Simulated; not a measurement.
Property card for LaAlO₃

LaAlO$_{3}$:
```xyz
10
Lattice="2.7066 1.5626 4.3978 -2.7066 1.5626 4.3978 0.0000 -3.1253 4.3978" Properties=species:S:1:pos:R:3 pbc="T T T"
La     0.0000     0.0000     3.2984
La     0.0000     0.0000     9.8951
Al     0.0000     0.0000     0.0000
Al     0.0000     0.0000     6.5967
O      0.2106     1.5626     7.6962
O     -1.4586    -0.5989     7.6962
O      1.2480    -0.9637     7.6962
O     -0.2106    -1.5626     5.4973
O      1.4586     0.5989     5.4973
O     -1.2480     0.9637     5.4973
```

Space group R-3c (No. 167); conventional cell a = b = 5.413 Å, c = 13.193 Å, α = β = 90.00°, γ = 120.00°.

Method: plane-wave PAW PBE. Structure relaxed to zero pressure with the same functional. Other levels are named where they apply.

Cell and energy:

- Volume per atom = 11.16 Å³
- Density = 6.36 g/cm³
- Formation energy from the elements (no fitted shifts) = -3.26 eV/atom

Electronic structure:

- Band gap = 4.02 eV (indirect)
- Valence-band maximum = at F
- Conduction-band minimum = at Γ
- Smallest direct gap on the standard path = 4.08 eV
- Electron effective mass, band 1 of 2 at the edge = 1.1 along x, 0.98 along z (mₑ)
- Electron effective mass, band 2 of 2 at the edge = 0.96 along x, 0.98 along z (mₑ)
- Electron effective mass with spin–orbit coupling = 0.98 mₑ (isotropic)
- Hole effective mass = 1.1, 1.4, 6.1 mₑ (principal values)
- Hole effective mass with spin–orbit coupling = 1.1, 1.4, 6.2 mₑ (principal values)
- HSE06 gap on the PBE cell = 5.52 eV
- Gap with spin–orbit coupling = 4.02 eV

Mechanics:

* **Bulk modulus (Birch–Murnaghan fit)**: 180 GPa
* **Pressure derivative B′**: 4.3

Dielectric response:

* **Electronic dielectric constant ε∞ (DFPT)**: 4.75 (xx = yy), 4.66 (zz)
* **Static dielectric constant ε0 (ions relaxed, cell fixed)**: 27.5 (xx = yy), 34.4 (zz)
* **Born charges (a third of the trace)**: La +4.41, Al +2.97, O -2.46 e

Phonons:

- Highest zone-centre frequency (without LO–TO term) = 90.0 meV
- Zone-centre stability = no imaginary mode at Γ
- Dynamical stability on the path = stable (no imaginary branch)
- Zero-point energy = 65.7 meV/atom
- Vibrational entropy at 300 K = 19.3 J/(K·mol of atoms)

Charges:

* **Bader charges**: La +2.08, Al +2.55, O -1.54 e

Measured values beside these (the calculation is for a static lattice, so differences also hold thermal and zero-point effects unless the basis says static lattice):

```tsv
quantity	measured	PBE	basis and source
a (Å)	5.360	5.413	0 K or low temperature; 4 K; as given in arXiv:2109.13345
c (Å)	13.086	13.193	0 K or low temperature; 4 K; as given in arXiv:2109.13345
ε∞	4.00	4.72	temperature not stated; as given in Jiangang He, Cesare Franchini, Journal of Physics Condensed Matter (2017), arXiv:1706.08159
ΔH_f (eV/atom)	-3.72	-3.26	room temperature; 298 K; phase assumed; as given in Amanda Wang, Ryan Kingsbury, Matthew McDermott et al., Scientific Reports (2021), doi:10.1038/s41598-021-94550-5
```

Symmetry was held in the PBE relaxation. The references are the lowest solids computed at this level, not always the standard phases (solids in place of the gases). Spin–orbit coupling is left out wherever it is not named.

Potentials: the later of the program's two PAW sets.
